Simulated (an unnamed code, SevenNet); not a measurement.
## Ladder of methods for the bulk modulus B0 of chalcopyrite AgGaS₂

Reference value: 67 GPa (measured, temperature not stated, no zero-point or thermal correction, our sources range from 60.0 to 72.2; as tabulated in Toher et al. (2017), arXiv:1611.05714).

| level (code) | value (GPa) | cell (Å³/atom) |
|---|---|---|
| SevenNet-0 | 55.7 | 22.16 |
| SevenNet-l3i5 | 60.2 | 22.19 |
| LDA (unnamed code) | [?] | 20.27 |
| PBE (unnamed code) | 60.5 | 22.14 |
| PBEsol (unnamed code) | [?] | 20.96 |
| r²SCAN (unnamed code) | 68.3 | 21.52 |

Problem. Fill in the missing entries.

Solution. 
- LDA (unnamed code), value (GPa): 80.8
- PBEsol (unnamed code), value (GPa): 72.3

Differences against the reference: SevenNet-0 -16.9 %, SevenNet-l3i5 -10.1 %, LDA +21 %, PBE -9.7 %, PBEsol +7.9 %, r²SCAN +1.9 %.

The reference's temperature isn't stated, so close values are not ranked against it.

The measured value isn't corrected to a static lattice, so vibrations enter the comparison. A static lattice is as a rule stiffer than a warm one, by over a tenth in soft solids.  Each level is taken at its own relaxed cell. Cutoffs differ between the levels. The unnamed code's density-functional and Hartree–Fock values are scalar-relativistic unless marked +SOC, with PAW data made under PBE.

Machine-learned potentials (SevenNet-0, SevenNet-l3i5) are trained on DFT data: a solid inside that data is no test of them.

Differences are worked out from the printed values.
